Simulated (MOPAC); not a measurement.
Input for MOPAC: PM7 on NH3 (SMILES N).

```
PM7 1SCF PRECISE CHARGE=0 THREADS=1
H3N

N      0.32518778 1    -0.61127628 1     3.56927136 1
H     -0.00626408 1    -1.54984154 1     3.37537292 1
H      1.28532462 1    -0.68192429 1     3.88685659 1
H     -0.22638227 1    -0.24281294 1     4.33617965 1
```

It printed:

```
*******************************************************************************
 **                                                                           **
 **                              MOPAC v23.2.5                                **
 **                                                                           **
 *******************************************************************************
 ** MOPAC's Digital Object Identifier: https://doi.org/10.5281/zenodo.6511958 **
 **                                                                           **
 ** Please cite the open-source release paper for use of this MOPAC version:  **
 ** J. E. Moussa and J. J. P. Stewart (2026)                                  **
 ** MOPAC: An open-source semiempirical molecular orbital program             **
 ** J. Open Source Softw., 11(119), 8025, https://doi.org/10.21105/joss.08025 **
 *******************************************************************************

                              PM7 CALCULATION RESULTS

 *******************************************************************************
 *  PM7        - The PM7 Hamiltonian to be used
 *
 *
 *
 *                 CHARGE ON SYSTEM = 0
 *
 *
 *
 *  PRECISE    - TIGHTER CRITERIA TO BE USED
 *  1SCF       - DO 1 SCF AND THEN STOP
 *  THREADS=1  - MULTI-THREADING NOT USED
 *  T=         - A TIME OF 172800.0 SECONDS REQUESTED
 *  DUMP=N     - RESTART FILE WRITTEN EVERY 7200.0 SECONDS REQUESTED
 *******************************************************************************
PM7 1SCF PRECISE CHARGE=0 THREADS=1
 H3N

   ATOM   CHEMICAL          X               Y               Z
  NUMBER   SYMBOL      (ANGSTROMS)     (ANGSTROMS)     (ANGSTROMS)

     1       N          0.32518778  *  -0.61127628  *   3.56927136  *
     2       H         -0.00626408  *  -1.54984154  *   3.37537292  *
     3       H          1.28532462  *  -0.68192429  *   3.88685659  *
     4       H         -0.22638227  *  -0.24281294  *   4.33617965  *



          CARTESIAN COORDINATES

    NO.       ATOM           X           Y           Z

     1         N          0.3252     -0.6113      3.5693
     2         H         -0.0063     -1.5498      3.3754
     3         H          1.2853     -0.6819      3.8869
     4         H         -0.2264     -0.2428      4.3362

 General Reference for PM7:
 "Optimization of Parameters for Semiempirical Methods VI: More Modifications to the
 NDDO Approximations and Re-optimization of Parameters", J. J. P. Stewart, J. Mol. Mod., 1:32, 19 (2013)
 https://link.springer.com/article/10.1007/s00894-012-1667-x

           Empirical Formula: H3 N  =     4 atoms



      MOLECULAR POINT GROUP   :   C3v


      RHF CALCULATION, NO. OF DOUBLY OCCUPIED LEVELS = 4


 -------------------------------------------------------------------------------
 PM7 1SCF PRECISE CHARGE=0 THREADS=1
 H3N



     1SCF WAS SPECIFIED, SO BFGS WAS NOT USED
     SCF FIELD WAS ACHIEVED


                              PM7 CALCULATION
                                                       MOPAC v23.2.5 Linux




          FINAL HEAT OF FORMATION =         -3.84211 KCAL/MOL =     -16.07537 KJ/MOL


          COSMO AREA              =         47.82 SQUARE ANGSTROMS
          COSMO VOLUME            =         29.49 CUBIC ANGSTROMS

          IONIZATION POTENTIAL    =         10.350024 EV
          HOMO LUMO ENERGIES (EV) =        -10.350  4.507
          NO. OF FILLED LEVELS    =          4
          MOLECULAR WEIGHT        =         17.0304         POINT GROUP:  C3v

          MOLECULAR DIMENSIONS (Angstroms)

            Atom       Atom       Distance
            H     3    H     2     1.63802
            H     4    H     2     1.41745
            N     1    H     2     0.36662


          SCF CALCULATIONS        =          1





   ATOM   CHEMICAL          X               Y               Z
  NUMBER   SYMBOL      (ANGSTROMS)     (ANGSTROMS)     (ANGSTROMS)

     1       N          0.32518778  *  -0.61127628  *   3.56927136  *
     2       H         -0.00626408  *  -1.54984154  *   3.37537292  *
     3       H          1.28532462  *  -0.68192429  *   3.88685659  *
     4       H         -0.22638227  *  -0.24281294  *   4.33617965  *

                             CARTESIAN COORDINATES

   1    N        0.325187780    -0.611276280     3.569271360
   2    H       -0.006264080    -1.549841540     3.375372920
   3    H        1.285324620    -0.681924290     3.886856590
   4    H       -0.226382270    -0.242812940     4.336179650


           Empirical Formula: H3 N  =     4 atoms



      MOLECULAR POINT GROUP   :   C3v


                  EIGENVALUES
 -35.43634 -16.01612 -16.00838 -10.35002   4.50698   6.69476   6.69942


              NET ATOMIC CHARGES AND DIPOLE CONTRIBUTIONS

  ATOM NO.   TYPE          CHARGE      No. of ELECS.   s-Pop       p-Pop
    1          N          -0.705201        5.7052     1.64261     4.06259
    2          H           0.235117        0.7649     0.76488
    3          H           0.235124        0.7649     0.76488
    4          H           0.234960        0.7650     0.76504
 DIPOLE           X         Y         Z       TOTAL
 POINT-CHG.     0.088    -0.724     1.005     1.242
 HYBRID         0.080    -0.653     0.908     1.121
 SUM            0.167    -1.377     1.913     2.363


          ATOMIC ORBITAL ELECTRON POPULATIONS

     Atom    s        px        py        pz
    1  N   1.64261   1.19498   1.35746   1.51015
    2  H   0.76488
    3  H   0.76488
    4  H   0.76504

 **********************
 *                    *
 * JOB ENDED NORMALLY *
 *                    *
 **********************




 == MOPAC DONE ==
```

The run finished.

Cost: around 0.03 core-seconds (rough).
